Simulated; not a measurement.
# Sr₃SbN, first-principles data

Sr$_{3}$SbN:
```cif
data_NSbSr3
_chemical_formula_sum 'Sr3 Sb1 N1'
_space_group_name_H-M_alt 'P 1'
_space_group_IT_number 1
_cell_length_a 5.18568
_cell_length_b 5.18568
_cell_length_c 5.18568
_cell_angle_alpha 90.000
_cell_angle_beta 90.000
_cell_angle_gamma 90.000
loop_
_space_group_symop_operation_xyz
  'x, y, z'
loop_
_atom_site_label
_atom_site_type_symbol
_atom_site_fract_x
_atom_site_fract_y
_atom_site_fract_z
_atom_site_occupancy
Sr1 Sr 0.00000 0.50000 0.50000 1
Sr2 Sr 0.50000 0.00000 0.50000 1
Sr3 Sr 0.50000 0.50000 0.00000 1
Sb1 Sb 0.00000 0.00000 0.00000 1
N1 N 0.50000 0.50000 0.50000 1
```

Space group Pm-3m (No. 221), anti-perovskite; conventional cell a = b = c = 5.186 Å, α = β = γ = 90.00°.

Method: r²SCAN (plane waves, PAW). Structure relaxed to zero pressure with the same functional. Other levels are named where they apply.

Cell and energy:

```yaml
volume_per_atom: 27.89 Å³
density: 4.75 g/cm³
Formation energy from the elements (no fitted shifts): -1.13 eV/atom
```

Electronic structure:

```yaml
band_gap: 0.57 eV (direct)
valence_band_maximum: at Γ
conduction_band_minimum: at Γ
Electron effective mass, band 1 of 2 at the edge: 0.68 along [100], 0.34 along [110], 0.23 along [111] (mₑ)
Electron effective mass, band 2 of 2 at the edge: 0.14 along [100], 0.17 along [110], 0.23 along [111] (mₑ)
Electron effective mass with spin–orbit coupling, band 1 of 2 at the edge: 0.68 along [100], 0.34 along [110], 0.25 along [111] (mₑ)
Electron effective mass with spin–orbit coupling, band 2 of 2 at the edge: 0.13 along [100], 0.16 along [110], 0.20 along [111] (mₑ)
Hole effective mass, band 1 of 3 at the edge: 0.50 along [100], 0.50 along [110], 0.42 along [111] (mₑ)
Hole effective mass, band 2 of 3 at the edge: 0.50 along [100], 0.39 along [110], 0.42 along [111] (mₑ)
Hole effective mass, band 3 of 3 at the edge: 0.15 along [100], 0.16 along [110], 0.17 along [111] (mₑ)
Hole effective mass with spin–orbit coupling, band 1 of 2 at the edge: 0.44 along [100], 0.37 along [110], 0.35 along [111] (mₑ)
Hole effective mass with spin–orbit coupling, band 2 of 2 at the edge: 0.16 along [100], 0.17 along [110], 0.17 along [111] (mₑ)
HSE06 gap on the r²SCAN cell: 0.98 eV
Gap with spin–orbit coupling: 0.53 eV
```

Mechanics:

```yaml
Bulk modulus (Birch–Murnaghan fit): 50.1 GPa
Pressure derivative B′: 4.2
```

Charges:

```yaml
bader_charges: Sr +1.38, Sb -2.09, N -2.04 e
```

Measured values beside these (the calculation is for a static lattice, so differences also hold thermal and zero-point effects unless the basis says static lattice):

| quantity | measured | r²SCAN | basis and source |
|---|---|---|---|
| gap (eV) | 1.15 | 0.57 (0.53 with spin–orbit coupling); HSE06 0.98 | temperature not stated; phase assumed; as given in arXiv:2404.16494 |

The workflow started from a Materials Project entry (that database holds measured and hypothetical structures alike); the Crystallography Open Database copy checked does not list it. Whether it is the stable phase at ambient conditions was not checked. The r²SCAN relaxation kept the symmetry of its start; its stability against distortions is not shown here. The references are the lowest solids computed at this level, not always the standard phases (solids in place of the gases). Spin–orbit coupling is left out wherever it is not named.

Potentials: the later of the program's two PAW sets.
